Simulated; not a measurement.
# BH₂+ (singlet): CAM-B3LYP, wB97M-V, B2PLYP, RKS PBE0, RPA-PBE over a scan of the angle H2–B1–H3, aug-cc-pVTZ, part 2 of 3

Gaussian basis; aug-cc-pVTZ, all electrons in the functionals, frozen cores in the correlation of double hybrids and RPA. Earlier steps stand in the parts before.

## Step 11: wB97M-V, 102.0°

in.yaml reads:

```yaml
crystal:
  periodic: [false, false, false]
  atoms:
    - {symbol: B, position_ang: [-0.116626, 0.000000, 0.000000]}
    - {symbol: H, position_ang: [0.625457, 0.000000, -0.916396]}
    - {symbol: H, position_ang: [0.625457, 0.000000, 0.916396]}
basis:
  gaussian: {orbitals: aug-cc-pVTZ}
total_charge: 1
hamiltonian: {xc: {name: wB97M-V}}
output: {forces: true, orbitals: {seedname: orbitals}}
```

Launch:

```bash
dft run in.yaml --threads 1 --pin off --events-out ev --progress --plain --max-ram 2393MiB
```

The log of the run, cut to the lines that bear on the results:

```text
Functional definition: wB97M-V
  name "wB97M-V"
  cite "Mardirossian & Head-Gordon, J. Chem. Phys. 144, 214110 (2016) doi:10.1063/1.4952647"
  cite "Becke, J. Chem. Phys. 107, 8554 (1997) doi:10.1063/1.475007"
  cite "Vydrov & Van Voorhis, J. Chem. Phys. 133, 244103 (2010) doi:10.1063/1.3521275"
  # Of w^i u^j: cxij and so on, Table III.
[...]
  gx(w, u) = 1 - cx + cx01*u + cx10*w
[...]
reference -694.85383305 eV, -25.5354073756 hartree; 3, 3 occupied and 89, 89 virtual orbitals, 363 factors
Total energy: -694.85383305 eV, -25.5354073756 hartree
Atom 0 at    -0.116626     0.000000     0.000000 Å, force     4.087881     0.000000    -0.000000 eV/Å
Atom 1 at     0.625457     0.000000    -0.916396 Å, force    -2.043941    -0.000000    -2.085446 eV/Å
Atom 2 at     0.625457     0.000000     0.916396 Å, force    -2.043941     0.000000     2.085446 eV/Å
Dipole moment:    -0.287519    -0.000000     0.000000 e Å
```

Wall time 4.9 s (1 thread of Intel Xeon at 2.50GHz, shared host).

## Step 12: wB97M-V, 125.6°

in.yaml reads:

```yaml
crystal:
  periodic: [false, false, false]
  atoms:
    - {symbol: B, position_ang: [-0.084710, 0.000000, 0.000000]}
    - {symbol: H, position_ang: [0.454291, 0.000000, -1.048783]}
    - {symbol: H, position_ang: [0.454291, 0.000000, 1.048783]}
basis:
  gaussian: {orbitals: aug-cc-pVTZ}
total_charge: 1
hamiltonian: {xc: {name: wB97M-V}}
output: {orbitals: {seedname: orbitals}}
```

Same command.

The log of the run, cut to the lines that bear on the results:

```text
Functional definition: wB97M-V
  name "wB97M-V"
  cite "Mardirossian & Head-Gordon, J. Chem. Phys. 144, 214110 (2016) doi:10.1063/1.4952647"
  cite "Becke, J. Chem. Phys. 107, 8554 (1997) doi:10.1063/1.475007"
  cite "Vydrov & Van Voorhis, J. Chem. Phys. 133, 244103 (2010) doi:10.1063/1.3521275"
  # Of w^i u^j: cxij and so on, Table III.
[...]
  gx(w, u) = 1 - cx + cx01*u + cx10*w
[...]
      + integral(e_c_pw_mod_opposite_spin*gos(b97_w_opposite, b97_u_opposite)) + vv10(b, c)
363 factors; their error is unknown
179 factors; integrals over basis functions are off by at most 6.0e-5 eV
[...]
mean field -695.99768802 eV, -25.5774432707 hartree, gradient 3.9e-5 eV, S^2 0.000000; 0 other end points of the search recorded, 0 dependent functions left out
reference -695.99771474 eV, -25.5774442527 hartree; 3, 3 occupied and 89, 89 virtual orbitals, 363 factors
Total energy: -695.99771474 eV, -25.5774442527 hartree
```

Wall time 4.2 s (1 thread of Intel Xeon at 2.50GHz, shared host).

## Step 13: wB97M-V, 142.4°

in.yaml reads:

```yaml
crystal:
  periodic: [false, false, false]
  atoms:
    - {symbol: B, position_ang: [-0.059723, 0.000000, 0.000000]}
    - {symbol: H, position_ang: [0.320287, 0.000000, -1.116271]}
    - {symbol: H, position_ang: [0.320287, 0.000000, 1.116271]}
basis:
  gaussian: {orbitals: aug-cc-pVTZ}
total_charge: 1
hamiltonian: {xc: {name: wB97M-V}}
output: {forces: true, orbitals: {seedname: orbitals}}
```

Same command.

The log of the run, cut to the lines that bear on the results:

```text
Functional definition: wB97M-V
  name "wB97M-V"
  cite "Mardirossian & Head-Gordon, J. Chem. Phys. 144, 214110 (2016) doi:10.1063/1.4952647"
  cite "Becke, J. Chem. Phys. 107, 8554 (1997) doi:10.1063/1.475007"
  cite "Vydrov & Van Voorhis, J. Chem. Phys. 133, 244103 (2010) doi:10.1063/1.3521275"
  # Of w^i u^j: cxij and so on, Table III.
[...]
  gx(w, u) = 1 - cx + cx01*u + cx10*w
[...]
reference -696.52761768 eV, -25.5969178265 hartree; 3, 3 occupied and 89, 89 virtual orbitals, 363 factors
Total energy: -696.52761768 eV, -25.5969178265 hartree
Atom 0 at    -0.059723     0.000000     0.000000 Å, force     2.418038     0.000000    -0.000000 eV/Å
Atom 1 at     0.320287     0.000000    -1.116271 Å, force    -1.209019    -0.000000    -0.256197 eV/Å
Atom 2 at     0.320287     0.000000     1.116271 Å, force    -1.209019     0.000000     0.256197 eV/Å
Dipole moment:    -0.145120     0.000000    -0.000000 e Å
```

It took 4.4 s on 1 thread of Intel Xeon at 2.50GHz, shared host.

## Step 14: wB97M-V, 156.1°

in.yaml reads:

```yaml
crystal:
  periodic: [false, false, false]
  atoms:
    - {symbol: B, position_ang: [-0.038372, 0.000000, 0.000000]}
    - {symbol: H, position_ang: [0.205787, 0.000000, -1.153627]}
    - {symbol: H, position_ang: [0.205787, 0.000000, 1.153627]}
basis:
  gaussian: {orbitals: aug-cc-pVTZ}
total_charge: 1
hamiltonian: {xc: {name: wB97M-V}}
output: {forces: true, orbitals: {seedname: orbitals}}
```

Launched as before.

The log of the run, cut to the lines that bear on the results:

```text
Functional definition: wB97M-V
  name "wB97M-V"
  cite "Mardirossian & Head-Gordon, J. Chem. Phys. 144, 214110 (2016) doi:10.1063/1.4952647"
  cite "Becke, J. Chem. Phys. 107, 8554 (1997) doi:10.1063/1.475007"
  cite "Vydrov & Van Voorhis, J. Chem. Phys. 133, 244103 (2010) doi:10.1063/1.3521275"
  # Of w^i u^j: cxij and so on, Table III.
[...]
  gx(w, u) = 1 - cx + cx01*u + cx10*w
[...]
reference -696.80753708 eV, -25.6072046747 hartree; 3, 3 occupied and 89, 89 virtual orbitals, 363 factors
Total energy: -696.80753708 eV, -25.6072046747 hartree
Atom 0 at    -0.038372     0.000000     0.000000 Å, force     1.589753    -0.000000     0.000000 eV/Å
Atom 1 at     0.205787     0.000000    -1.153627 Å, force    -0.794876     0.000000     0.068431 eV/Å
Atom 2 at     0.205787     0.000000     1.153627 Å, force    -0.794876     0.000000    -0.068431 eV/Å
Dipole moment:    -0.092755    -0.000000     0.000000 e Å
```

Wall time 5.5 s (1 thread of Intel Xeon at 2.50GHz, shared host).

## Step 15: wB97M-V, 180.0°

in.yaml reads:

```yaml
crystal:
  periodic: [false, false, false]
  atoms:
    - {symbol: B, position_ang: [0.000000, 0.000000, 0.000000]}
    - {symbol: H, position_ang: [0.000000, 0.000000, -1.179181]}
    - {symbol: H, position_ang: [0.000000, 0.000000, 1.179181]}
basis:
  gaussian: {orbitals: aug-cc-pVTZ}
total_charge: 1
hamiltonian: {xc: {name: wB97M-V}}
output: {forces: true, orbitals: {seedname: orbitals}}
```

Launched as before.

The log of the run, cut to the lines that bear on the results:

```text
Functional definition: wB97M-V
  name "wB97M-V"
  cite "Mardirossian & Head-Gordon, J. Chem. Phys. 144, 214110 (2016) doi:10.1063/1.4952647"
  cite "Becke, J. Chem. Phys. 107, 8554 (1997) doi:10.1063/1.475007"
  cite "Vydrov & Van Voorhis, J. Chem. Phys. 133, 244103 (2010) doi:10.1063/1.3521275"
  # Of w^i u^j: cxij and so on, Table III.
[...]
  gx(w, u) = 1 - cx + cx01*u + cx10*w
[...]
reference -696.99400154 eV, -25.6140571170 hartree; 3, 3 occupied and 89, 89 virtual orbitals, 363 factors
Total energy: -696.99400154 eV, -25.6140571170 hartree
Atom 0 at     0.000000     0.000000     0.000000 Å, force    -0.000000    -0.000000    -0.000000 eV/Å
Atom 1 at     0.000000     0.000000    -1.179181 Å, force    -0.000000    -0.000000     0.288832 eV/Å
Atom 2 at     0.000000     0.000000     1.179181 Å, force    -0.000000     0.000000    -0.288832 eV/Å
Dipole moment:     0.000000     0.000000    -0.000000 e Å
```

Run time: 4.9 s. Hardware: 1 thread of Intel Xeon at 2.50GHz, shared host.

## Step 16: B2PLYP, 70.7°

in.yaml reads:

```yaml
crystal:
  periodic: [false, false, false]
  atoms:
    - {symbol: B, position_ang: [-0.151154, 0.000000, 0.000000]}
    - {symbol: H, position_ang: [0.810625, 0.000000, -0.682238]}
    - {symbol: H, position_ang: [0.810625, 0.000000, 0.682238]}
basis:
  gaussian: {orbitals: aug-cc-pVTZ}
total_charge: 1
magnetization: {spin_polarized: true, initial_magnetization: 0}
hamiltonian: {xc: {name: B2PLYP}}
correlation: {electrons: outside_noble_gas}
```

Same command.

The log of the run, cut to the lines that bear on the results:

```text
Functional definition: B2PLYP
  name "B2PLYP"
  cite "Grimme, J. Chem. Phys. 124, 034108 (2006) doi:10.1063/1.2148954"
  cite "Becke, Phys. Rev. A 38, 3098 (1988) doi:10.1103/PhysRevA.38.3098"
  cite "Lee, Yang & Parr, Phys. Rev. B 37, 785 (1988) doi:10.1103/PhysRevB.37.785"
[...]
517 factors; integrals over basis functions are off by at most 7.9e-4 eV
[...]
mean field -691.80580832 eV, -25.4233945329 hartree, gradient 1.2e-6 eV, S^2 0.678843; 5 other end points of the search recorded, 0 dependent functions left out
1 core orbitals not correlated: weight in the atoms' cores, before any rotation towards them, 1.000 or more for the frozen orbitals, at most 0.000 for the correlated occupied ones
reference -691.80590947 eV, -25.4233982503 hartree; 2, 2 occupied and 89, 89 virtual orbitals, 517 factors
second order -2.18526731 eV of doubles, -0.00000000 eV of singles
Total energy: -692.39593165 eV, -25.4450811652 hartree
```

Wall time 11 s (1 thread of Intel Xeon at 2.50GHz, shared host).

From the report: ⟨S²⟩ of the determinant 0.679 (pure singlet: 0.00). The determinant is far from a pure spin state, so its energy mixes those of several spin states (harmless only where they are near-degenerate, as at dissociation).

## Step 17: B2PLYP, 86.6°

in.yaml reads:

```yaml
crystal:
  periodic: [false, false, false]
  atoms:
    - {symbol: B, position_ang: [-0.134871, 0.000000, 0.000000]}
    - {symbol: H, position_ang: [0.723304, 0.000000, -0.808704]}
    - {symbol: H, position_ang: [0.723304, 0.000000, 0.808704]}
basis:
  gaussian: {orbitals: aug-cc-pVTZ}
total_charge: 1
magnetization: {spin_polarized: true, initial_magnetization: 0}
hamiltonian: {xc: {name: B2PLYP}}
correlation: {electrons: outside_noble_gas}
```

Same command.

The log of the run, cut to the lines that bear on the results:

```text
Functional definition: B2PLYP
  name "B2PLYP"
  cite "Grimme, J. Chem. Phys. 124, 034108 (2006) doi:10.1063/1.2148954"
  cite "Becke, Phys. Rev. A 38, 3098 (1988) doi:10.1103/PhysRevA.38.3098"
  cite "Lee, Yang & Parr, Phys. Rev. B 37, 785 (1988) doi:10.1103/PhysRevB.37.785"
[...]
520 factors; integrals over basis functions are off by at most 9.9e-4 eV
[...]
mean field -692.86181956 eV, -25.4622022302 hartree, gradient 2.7e-6 eV, S^2 0.113953; 4 other end points of the search recorded, 0 dependent functions left out
1 core orbitals not correlated: weight in the atoms' cores, before any rotation towards them, 1.000 or more for the frozen orbitals, at most 0.000 for the correlated occupied ones
reference -692.86191584 eV, -25.4622057684 hartree; 2, 2 occupied and 89, 89 virtual orbitals, 520 factors
second order -2.44355313 eV of doubles, -0.00000000 eV of singles
Total energy: -693.52167518 eV, -25.4864514771 hartree
```

It took 15 s on 1 thread of Intel Xeon at 2.50GHz, shared host.

From the report: ⟨S²⟩ of the determinant 0.114 (pure singlet: 0.00).

## Step 18: B2PLYP, 102.0°

in.yaml reads:

```yaml
crystal:
  periodic: [false, false, false]
  atoms:
    - {symbol: B, position_ang: [-0.116626, 0.000000, 0.000000]}
    - {symbol: H, position_ang: [0.625457, 0.000000, -0.916396]}
    - {symbol: H, position_ang: [0.625457, 0.000000, 0.916396]}
basis:
  gaussian: {orbitals: aug-cc-pVTZ}
total_charge: 1
hamiltonian: {xc: {name: B2PLYP}}
correlation: {electrons: outside_noble_gas}
```

Launched as before.

The log of the run, cut to the lines that bear on the results:

```text
Functional definition: B2PLYP
  name "B2PLYP"
  cite "Grimme, J. Chem. Phys. 124, 034108 (2006) doi:10.1063/1.2148954"
  cite "Becke, Phys. Rev. A 38, 3098 (1988) doi:10.1103/PhysRevA.38.3098"
  cite "Lee, Yang & Parr, Phys. Rev. B 37, 785 (1988) doi:10.1103/PhysRevB.37.785"
[...]
520 factors; integrals over basis functions are off by at most 9.4e-4 eV
[...]
mean field -693.95281651 eV, -25.5022956287 hartree, gradient 5.3e-6 eV, S^2 0.000000; 0 other end points of the search recorded, 0 dependent functions left out
1 core orbitals not correlated: weight in the atoms' cores, before any rotation towards them, 1.000 or more for the frozen orbitals, at most 0.000 for the correlated occupied ones
reference -693.95290924 eV, -25.5022990364 hartree; 2, 2 occupied and 89, 89 virtual orbitals, 520 factors
second order -2.45479472 eV of doubles, -0.00000000 eV of singles
Total energy: -694.61570381 eV, -25.5266562878 hartree
```

Wall time 4.2 s (1 thread of Intel Xeon at 2.50GHz, shared host).

## Step 19: B2PLYP, 125.6°

in.yaml reads:

```yaml
crystal:
  periodic: [false, false, false]
  atoms:
    - {symbol: B, position_ang: [-0.084710, 0.000000, 0.000000]}
    - {symbol: H, position_ang: [0.454291, 0.000000, -1.048783]}
    - {symbol: H, position_ang: [0.454291, 0.000000, 1.048783]}
basis:
  gaussian: {orbitals: aug-cc-pVTZ}
total_charge: 1
hamiltonian: {xc: {name: B2PLYP}}
correlation: {electrons: outside_noble_gas}
```

The command is unchanged.

The log of the run, cut to the lines that bear on the results:

```text
Functional definition: B2PLYP
  name "B2PLYP"
  cite "Grimme, J. Chem. Phys. 124, 034108 (2006) doi:10.1063/1.2148954"
  cite "Becke, Phys. Rev. A 38, 3098 (1988) doi:10.1103/PhysRevA.38.3098"
  cite "Lee, Yang & Parr, Phys. Rev. B 37, 785 (1988) doi:10.1103/PhysRevB.37.785"
[...]
518 factors; integrals over basis functions are off by at most 1.1e-3 eV
[...]
mean field -695.15315151 eV, -25.5464071264 hartree, gradient 3.0e-6 eV, S^2 0.000000; 0 other end points of the search recorded, 0 dependent functions left out
1 core orbitals not correlated: weight in the atoms' cores, before any rotation towards them, 1.000 or more for the frozen orbitals, at most 0.000 for the correlated occupied ones
reference -695.15324196 eV, -25.5464104504 hartree; 2, 2 occupied and 89, 89 virtual orbitals, 518 factors
second order -2.36190833 eV of doubles, -0.00000000 eV of singles
Total energy: -695.79095721 eV, -25.5698460535 hartree
```

Wall time 2.5 s (1 thread of Intel Xeon at 2.50GHz, shared host).

## Step 20: B2PLYP, 142.4°

in.yaml reads:

```yaml
crystal:
  periodic: [false, false, false]
  atoms:
    - {symbol: B, position_ang: [-0.059723, 0.000000, 0.000000]}
    - {symbol: H, position_ang: [0.320287, 0.000000, -1.116271]}
    - {symbol: H, position_ang: [0.320287, 0.000000, 1.116271]}
basis:
  gaussian: {orbitals: aug-cc-pVTZ}
total_charge: 1
hamiltonian: {xc: {name: B2PLYP}}
correlation: {electrons: outside_noble_gas}
```

Same command.

The log of the run, cut to the lines that bear on the results:

```text
Functional definition: B2PLYP
  name "B2PLYP"
  cite "Grimme, J. Chem. Phys. 124, 034108 (2006) doi:10.1063/1.2148954"
  cite "Becke, Phys. Rev. A 38, 3098 (1988) doi:10.1103/PhysRevA.38.3098"
  cite "Lee, Yang & Parr, Phys. Rev. B 37, 785 (1988) doi:10.1103/PhysRevB.37.785"
[...]
516 factors; integrals over basis functions are off by at most 1.2e-3 eV
[...]
mean field -695.70881700 eV, -25.5668274564 hartree, gradient 2.6e-6 eV, S^2 0.000000; 0 other end points of the search recorded, 0 dependent functions left out
1 core orbitals not correlated: weight in the atoms' cores, before any rotation towards them, 1.000 or more for the frozen orbitals, at most 0.000 for the correlated occupied ones
reference -695.70890630 eV, -25.5668307381 hartree; 2, 2 occupied and 89, 89 virtual orbitals, 516 factors
second order -2.31937770 eV of doubles, -0.00000000 eV of singles
Total energy: -696.33513828 eV, -25.5898443388 hartree
```

Run time: 2.5 s. Hardware: 1 thread of Intel Xeon at 2.50GHz, shared host.

## Step 21: B2PLYP, 156.1°

in.yaml reads:

```yaml
crystal:
  periodic: [false, false, false]
  atoms:
    - {symbol: B, position_ang: [-0.038372, 0.000000, 0.000000]}
    - {symbol: H, position_ang: [0.205787, 0.000000, -1.153627]}
    - {symbol: H, position_ang: [0.205787, 0.000000, 1.153627]}
basis:
  gaussian: {orbitals: aug-cc-pVTZ}
total_charge: 1
hamiltonian: {xc: {name: B2PLYP}}
correlation: {electrons: outside_noble_gas}
```

Same command.

The log of the run, cut to the lines that bear on the results:

```text
Functional definition: B2PLYP
  name "B2PLYP"
  cite "Grimme, J. Chem. Phys. 124, 034108 (2006) doi:10.1063/1.2148954"
  cite "Becke, Phys. Rev. A 38, 3098 (1988) doi:10.1103/PhysRevA.38.3098"
  cite "Lee, Yang & Parr, Phys. Rev. B 37, 785 (1988) doi:10.1103/PhysRevB.37.785"
[...]
516 factors; integrals over basis functions are off by at most 1.3e-3 eV
[...]
mean field -696.00208825 eV, -25.5776049761 hartree, gradient 7.5e-6 eV, S^2 0.000000; 0 other end points of the search recorded, 0 dependent functions left out
1 core orbitals not correlated: weight in the atoms' cores, before any rotation towards them, 1.000 or more for the frozen orbitals, at most 0.000 for the correlated occupied ones
reference -696.00217735 eV, -25.5776082505 hartree; 2, 2 occupied and 89, 89 virtual orbitals, 516 factors
second order -2.29663511 eV of doubles, -0.00000000 eV of singles
Total energy: -696.62226883 eV, -25.6003961920 hartree
```

It took 3.5 s on 1 thread of Intel Xeon at 2.50GHz, shared host.

(Part 2 of 3 ends here.)
